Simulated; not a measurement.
According to PBE (plane waves, PAW), CuI in the zinc blende structure (F-43m) relaxes to a = 6.079 Å. Cu has 4 nearest neighbours from 2.63 Å (tetrahedral); I has 4 nearest neighbours from 2.63 Å (tetrahedral). Its formation energy from the elements is -0.14 eV/atom, with no fitted shifts.

It is gapped at this level: 1.10 eV (direct). The valence maximum lies at Γ and the conduction minimum at Γ. The screened hybrid HSE06 puts the gap at 2.61 eV. Gap from PBE with spin–orbit coupling: 0.95 eV. Electrons at the band edge weigh 0.15 mₑ (isotropic).

An equation-of-state fit gives a bulk modulus of 39.0 GPa. The relaxed-ion elastic constants in GPa are C11 = 50.8, C12 = 33.1, C44 = 21.7. The elastic constants imply a Debye temperature near 180 K. Perturbation theory gives ε∞ = 6.37. Letting the ions move raises it to ε0 = 8.08. Born charges are Cu +1.11, I -1.11 e. The phonon dispersion is stable (no imaginary branch). Without the LO–TO term the highest mode at Γ lies at 122 cm^-1. Bader charges are Cu +0.31, I -0.31 e.

Measured, for comparison: gap (eV) 3.12 [temperature not stated; as given in arXiv:2211.14644] against 1.10 (0.95 with spin–orbit coupling); HSE06 2.61; a (Å) 6.053 [temperature not stated; as given in arXiv:2305.18931] against 6.079; B₀ (GPa) 36.6 [temperature not stated; as given in Abhijith M. Gopakumar, M. K. Gupta, R. Mittal et al., Physical Chemistry Chemical Physics (2017), arXiv:1612.07068] against 39.0. The calculation is for a static lattice.

Symmetry was held in the PBE relaxation. No spin polarisation was allowed. The references are the lowest solids computed at this level, not always the standard phases. Scalar-relativistic: spin–orbit coupling is off unless named, which matters more the heavier the elements.

Potentials: the later of the program's two PAW sets.
